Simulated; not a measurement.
Task: RuO₂ (rutile, space group No. 136) is relaxed with DFT-r²SCAN with PAW potentials. What lattice parameters of the conventional cell result?

Result: a = 4.481 Å, c = 3.109 Å.

Task: Give the free coordinates with the occupied sites.

Result: In one choice of origin and axes:

```tsv
atom	site	symmetry	x	y	z
Ru	2a	m.mm	0.0000	0.0000	0.0000
O	4f	m.2m	0.3054	0.3054	0.0000
```

Task: Is it a metal or does it have a gap at this level?

Result: No gap at this level.

Measured, for comparison: a (Å) 4.497 [room temperature; as given in Zenji Hiroi, Progress in Solid State Chemistry (2015), arXiv:1503.02262] against 4.481; c (Å) 3.105 [room temperature; as given in Zenji Hiroi, Progress in Solid State Chemistry (2015), arXiv:1503.02262] against 3.109. The calculation is for a static lattice.

Space group P4_2/mnm (rutile). The cell was relaxed with r²SCAN under the symmetry of its start. No spin polarisation was allowed. Spin–orbit coupling is left out wherever it is not named.

Potentials: the earlier of the program's two PAW sets. The files were generated under PBE; for other functionals the program regenerates the frozen cores, and for LDA and PBEsol the local potential too.
